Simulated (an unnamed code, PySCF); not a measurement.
Species: C2H4O2, charge 0, singlet. C2H4O2 (SMILES O=C(C)O).
B3LYP-D3(BJ)/def2-TZVP minimum from the unnamed code:
```xyz
8

C     -0.0002     0.1555     0.0020
O      0.1796     1.3444     0.0215
O     -1.2408    -0.3915    -0.0081
H     -1.8728     0.3444     0.0037
C      1.0672    -0.8999    -0.0128
H      2.0452    -0.4283    -0.0186
H      0.9651    -1.5397     0.8649
H      0.9497    -1.5333    -0.8929
```

Total energies in hartree (unnamed code). UHF or UKS for unpaired electrons; spin-orbit terms are left out. Correlated methods leave the cores frozen. No relativity. Where a partner has so few electrons that a lower coupled-cluster level is exact, that level stands in.

```tsv
species	HF/cc-pVTZ	CCSD(T)/cc-pVTZ	HF/cc-pVQZ	CCSD(T)/cc-pVQZ	CCSD(T)/cc-pVDZ	CCSDT(Q)/cc-pVDZ
1: C2H4O2 (SMILES CC(=O)O)	-227.90250	-228.75241	-227.91968	-228.82409	-228.51669	-228.51919
2: C (triplet)	-37.69157	-37.78076	-37.69331	-37.78654	-37.76038	-37.76071
3: O (triplet)	-74.81176	-74.97396	-74.81729	-74.99357	-74.90995	-74.91013
4: H (doublet)	-0.49981	-0.49981	-0.49995	-0.49995	-0.49928	-0.49928
```

Problem. Work out the enthalpy of formation at 298 K (by atomisation, with ideal-gas terms from PySCF's Hessian at B3LYP-D3(BJ)/def2-TZVP and the atoms' measured values of the G2/97 table; no spin-orbit terms) in kJ/mol: take Hartree-Fock from cc-pVQZ, extrapolate the CCSD(T) correlation energy as X^-3 (X = 3, 4), and add CCSDT(Q) - CCSD(T) in cc-pVDZ. The further terms named in the bracket sum to +1.11539 hartree. 1 hartree = 2625.5 kJ/mol.

Solution. 
Species 1: correlation (64·(-0.90441) - 27·(-0.84991))/37 = -0.94418; step -0.00250; E1 = -227.91968 + (-0.94418) + (-0.00250) = -228.86636
Species 2: correlation (64·(-0.09323) - 27·(-0.08919))/37 = -0.09618; step -0.00033; E2 = -37.69331 + (-0.09618) + (-0.00033) = -37.78982
Species 3: correlation (64·(-0.17628) - 27·(-0.16220))/37 = -0.18655; step -0.00018; E3 = -74.81729 + (-0.18655) + (-0.00018) = -75.00402
Species 4: correlation (64·(0.00000) - 27·(0.00000))/37 = 0.00000; step +0.00000; E4 = -0.49995 + (0.00000) + (+0.00000) = -0.49995
+1·E1 -2·E2 -2·E3 -4·E4 +1.11539 = -0.16349 hartree = -429.2 kJ/mol. Measured: -103.4 kcal/mol, -432.6 kJ/mol (G2/97 table in ASE (Curtiss et al.)); atomic spin-orbit terms, which the calculations lack, would raise the computed values. The composite differs from it by +3.4 kJ/mol; core, relativistic and spin-orbit terms are not in it.
